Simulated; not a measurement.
# NH₃Cl (doublet): one geometry, many settings at distance N1–H4 along a hydrogen transfer = 1.233 Å

What do other methods and options give for NH₃Cl (doublet) at this geometry, and how long do they take?

Program: an electronic-structure code, Gaussian basis. Level of theory: the settings change from run to run. These are calculated values, not measurements.

5 further runs of the same task are left out: 5 that didn't finish.

## Step 1: The system

The geometry derives from fragments relaxed apart (PBE0/def2-TZVP) and kept rigid, so it is no stationary point. A hydrogen atom is moved between rigid fragments.

5 atoms, charge 0, spin multiplicity 2.

Atoms are counted from 1 here; the program's logs count them from 0.

Bond lengths: N1–H2 1.012 Å, N1–H3 1.012 Å, N1–H4 1.233 Å, H4–Cl5 1.438 Å. Angles: H2–N1–H3 107.1°, H2–N1–H4 107.1°, H3–N1–H4 107.1°, N1–H4–Cl5 180.0°.

## Step 2: MP2 on UHF/6-31G

in.yaml

```yaml
crystal:
  periodic: [false, false, false]
  atoms:
    - {symbol: N, position_ang: [-1.816541, -0.010862, -0.016905]}
    - {symbol: H, position_ang: [-2.113821, 0.956972, -0.016905]}
    - {symbol: H, position_ang: [-2.113820, -0.413161, 0.863355]}
    - {symbol: H, position_ang: [-0.583541, -0.010861, -0.016905]}
    - {symbol: Cl, position_ang: [0.854459, -0.010861, -0.016905]}
basis:
  gaussian: {orbitals: 6-31G}
magnetization: {spin_polarized: true, initial_magnetization: 1}
correlation: {method: mp2, electrons: valence}
```

Run with:

```sh
> dft run in.yaml --threads 1 --pin off --events-out ev --progress --plain --max-ram 2393MiB
```

The log of the run:

```text
Functional definition: HF
  name "HF"
  cite "Fock, Z. Phys. 61, 126 (1930) doi:10.1007/BF01340294"
  parent pbe
  exchange = exact_x
  correlation = 0
368 factors; integrals over basis functions are off by at most 2.5e-4 eV
mean field evaluation 1: about -14028.0908 eV, gradient 1.2e1 eV
mean field evaluation 2: about -14028.0906 eV, gradient 1.2e1 eV
mean field evaluation 4: about -14029.0623 eV, gradient 1.6e0 eV
mean field evaluation 8: about -14029.1107 eV, gradient 2.5e-1 eV
mean field evaluation 16: about -14029.1246 eV, gradient 2.1e-6 eV
mean field evaluation 32: about -14027.0830 eV, gradient 1.4e-4 eV
mean field evaluation 64: about -14027.0830 eV, gradient 1.4e-4 eV
mean field -14029.12463824 eV, -515.5608211732 hartree, gradient 2.1e-6 eV, S^2 0.764700; 7 other end points of the search recorded, 0 dependent functions left out
6 core orbitals not correlated: weight in the atoms' cores, before any rotation towards them, 1.000 or more for the frozen orbitals, at most 0.000 for the correlated occupied ones
reference -14029.12463824 eV, -515.5608211732 hartree; 8, 7 occupied and 14, 15 virtual orbitals, 368 factors
second order -3.91692980 eV of doubles, -0.00000000 eV of singles
Total energy: -14033.04156804 eV, -515.7047656882 hartree
```

It took 0.27 s on 1 thread of AMD EPYC 9R45, shared host.

From the report: ⟨S²⟩ of the determinant 0.765 (pure doublet: 0.75).

## Step 3: BCCD(T)/6-31G

in.yaml: that of step 2 with these lines changed.

```diff
@@ -9,4 +9,6 @@
 basis:
-  gaussian: {orbitals: 6-31G}
-magnetization: {spin_polarized: true, initial_magnetization: 1}
-correlation: {method: mp2, electrons: valence}
+  gaussian: {orbitals: 6-31G, point_charges: [{charge: -0.50, position_ang: [4.977, -0.073, 0.578]}]}
+magnetization: {spin_polarized: false, initial_magnetization: 1}
+hamiltonian: {xc: {name: B3LYP}}
+correlation: {method: bccd_t, electrons: outside_noble_gas, diis_vectors: 1}
+output: {forces: true}
```

Same command.

The log of the run:

```text
Functional definition: B3LYP
  name "B3LYP"
  cite "Stephens, Devlin, Chabalowski & Frisch, J. Phys. Chem. 98, 11623 (1994) doi:10.1021/j100096a001"
  cite "Becke, Phys. Rev. A 38, 3098 (1988) doi:10.1103/PhysRevA.38.3098"
  cite "Lee, Yang & Parr, Phys. Rev. B 37, 785 (1988) doi:10.1103/PhysRevB.37.785"
  cite "Vosko, Wilk & Nusair, Can. J. Phys. 58, 1200 (1980) doi:10.1139/p80-159"
  parameter a0 = 0.2
  parameter ax = 0.72
  parameter ac = 0.81
  exchange = (1 - a0 - ax)*slater_x + ax*b88_x + a0*exact_x
  correlation = (1 - ac)*vwn_rpa_c + ac*lyp_c
368 factors; integrals over basis functions are off by at most 2.7e-4 eV
mean field evaluation 1: about -14049.9022 eV, gradient 5.7e1 eV
mean field evaluation 2: about -14049.9694 eV, gradient 5.7e1 eV
mean field evaluation 4: about -14058.4102 eV, gradient 5.3e0 eV
mean field evaluation 8: about -14058.5388 eV, gradient 5.2e-1 eV
mean field evaluation 16: about -14058.5439 eV, gradient 3.1e-4 eV
mean field evaluation 32: about -14057.3818 eV, gradient 1.1e1 eV
mean field -14058.54391959 eV, -516.6419598214 hartree, gradient 5.0e-6 eV, S^2 0.750000; 6 other end points of the search recorded, 0 dependent functions left out
mean field evaluation 64: about -14028.8807 eV, gradient 2.9e-1 eV
mean field evaluation 96: about -14028.8292 eV, gradient 7.4e-1 eV
6 core orbitals not correlated: weight in the atoms' cores, before any rotation towards them, 1.000 or more for the frozen orbitals, at most 0.000 for the correlated occupied ones
reference -14028.31924880 eV, -515.5312236571 hartree; 8, 7 occupied and 14, 15 virtual orbitals, 368 factors
second order -4.50746709 eV of doubles, -0.31326472 eV of singles
cycle   1  -4.92232627 eV  change   -1.6e-1 eV  update   6.5e-2
cycle   2  -5.07001068 eV  change   -1.5e-1 eV  update   2.5e-2
cycle   3  -5.11068694 eV  change   -4.1e-2 eV  update   1.3e-2
cycle   4  -5.14250846 eV  change   -3.2e-2 eV  update   8.4e-3
cycle   5  -5.14624694 eV  change   -3.7e-3 eV  update   6.7e-3
cycle   6  -5.15135111 eV  change   -5.1e-3 eV  update   5.3e-3
cycle   7  -5.15043907 eV  change    9.1e-4 eV  update   4.6e-3
cycle   8  -5.15227310 eV  change   -1.8e-3 eV  update   3.6e-3
cycle   9  -5.15115572 eV  change    1.1e-3 eV  update   3.0e-3
cycle  10  -5.15217467 eV  change   -1.0e-3 eV  update   2.2e-3
cycle  11  -5.15152592 eV  change    6.5e-4 eV  update   1.9e-3
cycle  12  -5.15205538 eV  change   -5.3e-4 eV  update   1.5e-3
cycle  13  -5.15165120 eV  change    4.0e-4 eV  update   1.3e-3
cycle  14  -5.15204525 eV  change   -3.9e-4 eV  update   1.0e-3
cycle  15  -5.15172302 eV  change    3.2e-4 eV  update   8.3e-4
cycle  16  -5.15196152 eV  change   -2.4e-4 eV  update   6.1e-4
cycle  17  -5.15178272 eV  change    1.8e-4 eV  update   5.3e-4
cycle  18  -5.15190822 eV  change   -1.3e-4 eV  update   4.2e-4
cycle  19  -5.15178202 eV  change    1.3e-4 eV  update   3.7e-4
cycle  20  -5.15187899 eV  change   -9.7e-5 eV  update   2.8e-4
cycle  21  -5.15178677 eV  change    9.2e-5 eV  update   2.3e-4
cycle  22  -5.15184551 eV  change   -5.9e-5 eV  update   1.7e-4
cycle  23  -5.15179579 eV  change    5.0e-5 eV  update   1.5e-4
cycle  24  -5.15182827 eV  change   -3.2e-5 eV  update   1.2e-4
cycle  25  -5.15179102 eV  change    3.7e-5 eV  update   1.0e-4
cycle  26  -5.15181727 eV  change   -2.6e-5 eV  update   7.6e-5
cycle  27  -5.15179219 eV  change    2.5e-5 eV  update   6.3e-5
cycle  28  -5.15180733 eV  change   -1.5e-5 eV  update   4.8e-5
cycle  29  -5.15179372 eV  change    1.4e-5 eV  update   4.2e-5
cycle  30  -5.15180277 eV  change   -9.0e-6 eV  update   3.3e-5
cycle  31  -5.15179214 eV  change    1.1e-5 eV  update   2.8e-5
cycle  32  -5.15179940 eV  change   -7.3e-6 eV  update   2.1e-5
cycle  33  -5.15179260 eV  change    6.8e-6 eV  update   1.7e-5
cycle  34  -5.15179654 eV  change   -3.9e-6 eV  update   1.3e-5
cycle  35  -5.15179281 eV  change    3.7e-6 eV  update   1.2e-5
cycle  36  -5.15179534 eV  change   -2.5e-6 eV  update   9.2e-6
cycle  37  -5.15179212 eV  change    3.2e-6 eV  update   7.8e-6
cycle  38  -5.15179437 eV  change   -2.3e-6 eV  update   5.7e-6
cycle  39  -5.15179249 eV  change    1.9e-6 eV  update   4.8e-6
cycle  40  -5.15179353 eV  change   -1.0e-6 eV  update   3.7e-6
cycle  41  -5.15179248 eV  change    1.0e-6 eV  update   3.3e-6
cycle  42  -5.15179322 eV  change   -7.4e-7 eV  update   2.6e-6
cycle  43  -5.15179238 eV  change    8.4e-7 eV  update   2.2e-6
cycle  44  -5.15179292 eV  change   -5.4e-7 eV  update   1.6e-6
cycle  45  -5.15179230 eV  change    6.2e-7 eV  update   1.4e-6
cycle  46  -5.15179265 eV  change   -3.5e-7 eV  update   1.1e-6
cycle  47  -5.15179236 eV  change    2.9e-7 eV  update   9.5e-7
cycle  48  -5.15179257 eV  change   -2.1e-7 eV  update   7.5e-7
cycle  49  -5.15179234 eV  change    2.3e-7 eV  update   6.4e-7
cycle  50  -5.15179251 eV  change   -1.8e-7 eV  update   4.7e-7
perturbative correction -0.08730085 eV, -0.0032082469 hartree
WARN: these amplitudes may be one of several solutions (largest doubles amplitude 0.06, level shift 0.35 eV)
the calculation of the forces begins
Total energy: -14033.55834216 eV, -515.7237567868 hartree
Atom 0 at    -1.816541    -0.010862    -0.016905 Å, force    -0.024863    -0.161650    -0.257012 eV/Å
Atom 1 at    -2.113821     0.956972    -0.016905 Å, force    -0.287492     1.012577    -0.207780 eV/Å
Atom 2 at    -2.113820    -0.413161     0.863355 Å, force    -0.283643    -0.612052     0.833954 eV/Å
Atom 3 at    -0.583541    -0.010861    -0.016905 Å, force    -1.713155    -0.403070    -0.630364 eV/Å
Atom 4 at     0.854459    -0.010861    -0.016905 Å, force     2.271389     0.161525     0.251862 eV/Å
Dipole moment:    -0.618358     0.222298     0.349479 e Å
```

It took 2.1 s on 1 thread of AMD EPYC 9R45, shared host.

From the report: correlation -5.2391 eV; largest double amplitude 0.06. The report flags that the cluster equations may have other roots.

## Step 4: CASSCF(9,6)/def2-SVP

in.yaml

```yaml
crystal:
  periodic: [false, false, false]
  atoms:
    - {symbol: N, position_ang: [-1.816541, -0.010862, -0.016905]}
    - {symbol: H, position_ang: [-2.113821, 0.956972, -0.016905]}
    - {symbol: H, position_ang: [-2.113820, -0.413161, 0.863355]}
    - {symbol: H, position_ang: [-0.583541, -0.010861, -0.016905]}
    - {symbol: Cl, position_ang: [0.854459, -0.010861, -0.016905]}
basis:
  gaussian: {orbitals: def2-SVP}
magnetization: {spin_polarized: false, initial_magnetization: 1}
correlation: {active_space: {window: {electrons: 9, orbitals: 6}, states: [{multiplicity: 2, weights: [0.5, 0.5, 1]}, {multiplicity: 4, weights: [1]}]}}
```

Same command.

The log of the run:

```text
Functional definition: HF
  name "HF"
  cite "Fock, Z. Phys. 61, 126 (1930) doi:10.1007/BF01340294"
  parent pbe
  exchange = exact_x
  correlation = 0
828 factors; integrals over basis functions are off by at most 1.9e-7 eV
mean field evaluation 1: about -14024.4211 eV, gradient 1.7e1 eV
mean field evaluation 2: about -14024.4222 eV, gradient 1.7e1 eV
mean field evaluation 4: about -14025.3313 eV, gradient 2.4e0 eV
mean field evaluation 8: about -14025.4207 eV, gradient 2.9e-1 eV
mean field evaluation 16: about -14023.4490 eV, gradient 3.6e0 eV
mean field evaluation 32: about -14021.0733 eV, gradient 2.4e1 eV
mean field evaluation 64: about -14023.4846 eV, gradient 2.8e-2 eV
mean field -14025.42616029 eV, -515.4249046153 hartree, gradient 2.5e-6 eV, S^2 0.750000; 9 other end points of the search recorded, 0 dependent functions left out
reference -14025.42616029 eV, -515.4249046153 hartree; 14, 13 occupied and 33, 34 virtual orbitals, 828 factors
state -14024.74243177 eV, -515.3997780556 hartree
state -14023.44958482 eV, -515.3522668065 hartree
state -14023.35212909 eV, -515.3486853746 hartree
state -14017.13407364 eV, -515.1201760515 hartree
Total energy: -14021.52740367 eV, -515.2816279524 hartree
```

Wall time 7 s (1 thread of AMD EPYC 9R45, shared host).

From the report: 90 determinants; active occupations (of the averaged states) 2.00, 1.92, 1.83, 1.58, 1.33, 0.34.

## Step 5: CCSDT on UHF/6-31G

in.yaml

```yaml
crystal:
  periodic: [false, false, false]
  atoms:
    - {symbol: N, position_ang: [-1.816541, -0.010862, -0.016905]}
    - {symbol: H, position_ang: [-2.113821, 0.956972, -0.016905]}
    - {symbol: H, position_ang: [-2.113820, -0.413161, 0.863355]}
    - {symbol: H, position_ang: [-0.583541, -0.010861, -0.016905]}
    - {symbol: Cl, position_ang: [0.854459, -0.010861, -0.016905]}
basis:
  gaussian: {orbitals: 6-31G, fitting: {mean_field: def2-universal-jkfit}, point_charges: [{charge: 1.00, position_ang: [5.785, -0.161, 0.970]}]}
magnetization: {spin_polarized: true, initial_magnetization: 1}
correlation: {method: ccsdt, electrons: valence}
accuracy: high
```

The command is unchanged.

The log of the run:

```text
Functional definition: HF
  name "HF"
  cite "Fock, Z. Phys. 61, 126 (1930) doi:10.1007/BF01340294"
  parent pbe
  exchange = exact_x
  correlation = 0
259 factors; integrals over basis functions are off by at most 2.4e-2 eV
mean field evaluation 1: about -14028.5549 eV, gradient 1.2e1 eV
mean field evaluation 2: about -14029.4271 eV, gradient 3.0e0 eV
mean field evaluation 4: about -14029.5453 eV, gradient 7.3e-1 eV
mean field evaluation 8: about -14029.5971 eV, gradient 7.3e-2 eV
mean field evaluation 16: about -14029.5701 eV, gradient 4.3e-1 eV
mean field evaluation 32: about -14029.4512 eV, gradient 1.6e0 eV
mean field evaluation 64: about -14027.0260 eV, gradient 1.3e-3 eV
mean field evaluation 96: about -14027.8144 eV, gradient 2.9e-2 eV
mean field evaluation 128: about -14026.2903 eV, gradient 6.6e-2 eV
mean field -14029.59720681 eV, -515.5781877476 hartree, gradient 2.4e-8 eV, S^2 0.758905; 10 other end points of the search recorded, 0 dependent functions left out
determinant -14029.59720681 eV, -515.5781877476 hartree, with singles and doubles -14034.04661212 eV, -515.7417003769 hartree
determinant -14027.81441075 eV, -515.5126712008 hartree, with singles and doubles -14032.51509903 eV, -515.6854183089 hartree
determinant -14027.02601305 eV, -515.4836981199 hartree, with singles and doubles -14031.81305753 eV, -515.6596187596 hartree
determinant -14026.95459244 eV, -515.4810734608 hartree, with singles and doubles -14031.47673542 eV, -515.6472591501 hartree
determinant -14026.29022986 eV, -515.4566585865 hartree, with singles and doubles -14031.59161901 eV, -515.6514810442 hartree
6 core orbitals not correlated: weight in the atoms' cores, before any rotation towards them, 1.000 or more for the frozen orbitals, at most 0.000 for the correlated occupied ones
reference -14029.59720681 eV, -515.5781877476 hartree; 8, 7 occupied and 14, 15 virtual orbitals, 259 factors
second order -3.82053363 eV of doubles, -0.00000000 eV of singles
cycle   1  -4.18595108 eV  change   -3.7e-1 eV  update   6.6e-2
cycle   2  -4.41045292 eV  change   -2.2e-1 eV  update   2.7e-2
cycle   3  -4.49569393 eV  change   -8.5e-2 eV  update   2.3e-2
cycle   4  -4.51458683 eV  change   -1.9e-2 eV  update   1.6e-2
cycle   5  -4.52368033 eV  change   -9.1e-3 eV  update   1.2e-2
cycle   6  -4.53170226 eV  change   -8.0e-3 eV  update   7.1e-3
cycle   7  -4.53585966 eV  change   -4.2e-3 eV  update   4.2e-3
cycle   8  -4.53853456 eV  change   -2.7e-3 eV  update   2.6e-3
cycle   9  -4.53895951 eV  change   -4.2e-4 eV  update   1.5e-3
cycle  10  -4.53849569 eV  change    4.6e-4 eV  update   1.0e-3
cycle  11  -4.53886070 eV  change   -3.7e-4 eV  update   7.2e-4
cycle  12  -4.53938372 eV  change   -5.2e-4 eV  update   3.9e-4
cycle  13  -4.53929723 eV  change    8.6e-5 eV  update   2.2e-4
cycle  14  -4.53940580 eV  change   -1.1e-4 eV  update   8.8e-5
cycle  15  -4.53938626 eV  change    2.0e-5 eV  update   4.2e-5
cycle  16  -4.53938213 eV  change    4.1e-6 eV  update   2.7e-5
cycle  17  -4.53938676 eV  change   -4.6e-6 eV  update   1.0e-5
cycle  18  -4.53938496 eV  change    1.8e-6 eV  update   4.4e-6
cycle  19  -4.53938459 eV  change    3.7e-7 eV  update   2.6e-6
cycle  20  -4.53938451 eV  change    8.1e-8 eV  update   1.2e-6
cycle  21  -4.53938404 eV  change    4.7e-7 eV  update   6.7e-7
cycle  22  -4.53938412 eV  change   -7.3e-8 eV  update   4.2e-7
cycle  23  -4.53938430 eV  change   -1.8e-7 eV  update   2.1e-7
cycle  24  -4.53938443 eV  change   -1.4e-7 eV  update   1.3e-7
cycle  25  -4.53938448 eV  change   -4.4e-8 eV  update   7.5e-8
cycle  26  -4.53938444 eV  change    3.0e-8 eV  update   4.9e-8
cycle  27  -4.53938441 eV  change    3.8e-8 eV  update   3.0e-8
cycle  28  -4.53938440 eV  change    8.3e-9 eV  update   2.0e-8
cycle  29  -4.53938439 eV  change    9.8e-9 eV  update   1.2e-8
cycle  30  -4.53938438 eV  change    4.0e-9 eV  update   7.1e-9
cycle  31  -4.53938438 eV  change  -1.8e-10 eV  update   3.1e-9
cycle  32  -4.53938439 eV  change   -2.1e-9 eV  update   1.5e-9
cycle  33  -4.53938439 eV  change   -1.6e-9 eV  update  6.8e-10
cycle  34  -4.53938439 eV  change  -5.7e-10 eV  update  3.5e-10
Total energy: -14034.13659120 eV, -515.7450070470 hartree
```

Wall time 3 s (1 thread of AMD EPYC 9R45, shared host).

From the report: ⟨S²⟩ of the determinant 0.759 (pure doublet: 0.75); correlation -4.5394 eV; T1 0.037; largest double amplitude 0.06.

## Step 6: CASCI(1,2)/6-31G

in.yaml

```yaml
crystal:
  periodic: [false, false, false]
  atoms:
    - {symbol: N, position_ang: [-1.816541, -0.010862, -0.016905]}
    - {symbol: H, position_ang: [-2.113821, 0.956972, -0.016905]}
    - {symbol: H, position_ang: [-2.113820, -0.413161, 0.863355]}
    - {symbol: H, position_ang: [-0.583541, -0.010861, -0.016905]}
    - {symbol: Cl, position_ang: [0.854459, -0.010861, -0.016905]}
basis:
  gaussian: {orbitals: 6-31G}
magnetization: {spin_polarized: false, initial_magnetization: 1}
correlation: {active_space: {window: {electrons: 1, orbitals: 2}, fixed_orbitals: true}}
scf: {lower_state_search: full}
```

The command is unchanged.

The log of the run:

```text
Functional definition: HF
  name "HF"
  cite "Fock, Z. Phys. 61, 126 (1930) doi:10.1007/BF01340294"
  parent pbe
  exchange = exact_x
  correlation = 0
368 factors; integrals over basis functions are off by at most 2.5e-4 eV
mean field evaluation 1: about -14028.0748 eV, gradient 1.6e1 eV
mean field evaluation 2: about -14028.0745 eV, gradient 1.6e1 eV
mean field evaluation 4: about -14028.9281 eV, gradient 2.0e0 eV
mean field evaluation 8: about -14029.0229 eV, gradient 2.3e-1 eV
mean field evaluation 16: about -14029.0272 eV, gradient 2.0e-6 eV
mean field evaluation 32: about -14027.0692 eV, gradient 1.9e-4 eV
mean field evaluation 64: about -14027.8202 eV, gradient 1.2e1 eV
mean field evaluation 96: about -14029.0220 eV, gradient 4.8e-1 eV
mean field evaluation 128: about -14029.0250 eV, gradient 2.3e-1 eV
mean field evaluation 160: about -14029.0272 eV, gradient 2.2e-3 eV
mean field -14029.02722904 eV, -515.5572414509 hartree, gradient 2.0e-6 eV, S^2 0.750000; 14 other end points of the search recorded, 0 dependent functions left out
reference -14029.02722904 eV, -515.5572414509 hartree; 14, 13 occupied and 14, 15 virtual orbitals, 368 factors
state -14029.02722904 eV, -515.5572414509 hartree
Total energy: -14029.02722904 eV, -515.5572414509 hartree
```

Wall time 0.3 s (1 thread of AMD EPYC 9R45, shared host).

From the report: 2 determinants; active occupations 1.00, 0.00. With so small a space the active step adds no correlation: the energy is the mean field's.

## Step 7: CISD/6-31G*

in.yaml: that of step 6 with these lines changed.

```diff
@@ -9,5 +9,4 @@
 basis:
-  gaussian: {orbitals: 6-31G}
+  gaussian: {orbitals: "6-31G*"}
 magnetization: {spin_polarized: false, initial_magnetization: 1}
-correlation: {active_space: {window: {electrons: 1, orbitals: 2}, fixed_orbitals: true}}
-scf: {lower_state_search: full}
+correlation: {active_space: {ras: {orbitals: [13, 1, 26], electrons: 27, max_holes: 2, max_particles: 2}, fixed_orbitals: true}}
```

The command is unchanged.

The log of the run:

```text
Functional definition: HF
  name "HF"
  cite "Fock, Z. Phys. 61, 126 (1930) doi:10.1007/BF01340294"
  parent pbe
  exchange = exact_x
  correlation = 0
397 factors; integrals over basis functions are off by at most 9.5e-4 eV
mean field evaluation 1: about -14028.8859 eV, gradient 1.7e1 eV
mean field evaluation 2: about -14028.8873 eV, gradient 1.7e1 eV
mean field evaluation 4: about -14029.7683 eV, gradient 2.0e0 eV
mean field evaluation 8: about -14029.8403 eV, gradient 2.5e-1 eV
mean field evaluation 16: about -14023.6203 eV, gradient 3.9e1 eV
mean field evaluation 32: about -14027.8217 eV, gradient 1.2e-6 eV
mean field evaluation 64: about -14029.8419 eV, gradient 3.6e-1 eV
mean field -14029.84440200 eV, -515.5872720032 hartree, gradient 2.5e-6 eV, S^2 0.750000; 8 other end points of the search recorded, 0 dependent functions left out
reference -14029.84440200 eV, -515.5872720032 hartree; 14, 13 occupied and 26, 27 virtual orbitals, 397 factors
state -14038.07947128 eV, -515.8899052176 hartree
Total energy: -14038.07947128 eV, -515.8899052176 hartree
```

It took 17 s on 1 thread of AMD EPYC 9R45, shared host.

From the report: 152,394 determinants.

## Step 8: The runs in one table

 † marks a result that the program doubts.

```
                                                     level         correlated  functions  energy (eV)    time
                                          MP2 on UHF/6-31G            valence         28  -14033.0416  0.27 s
BCCD(T)/6-31G (beside a point charge, on B3LYP orbitals) †  outside noble gas         28  -14033.5583   2.1 s
             CASSCF(9,6)/def2-SVP (mean of several states)                            47  -14021.5274     7 s
                CCSDT on UHF/6-31G (beside a point charge)            valence         28  -14034.1366     3 s
                                          CASCI(1,2)/6-31G                            28  -14029.0272   0.3 s
                                               CISD/6-31G*                all         40  -14038.0795    17 s
```

## Step 9: Outcome

| quantity | value |
| --- | --- |
| runs | 6 |
| quickest | MP2 on UHF/6-31G, 0.27 s |
| slowest | CISD/6-31G*, 17 s |

In words: Total energies in different bases, with other cores or another treatment of relativity can't be set against each other. CISD/6-31G* took 63 times as long as MP2 on UHF/6-31G; the jobs differ in more than the method.
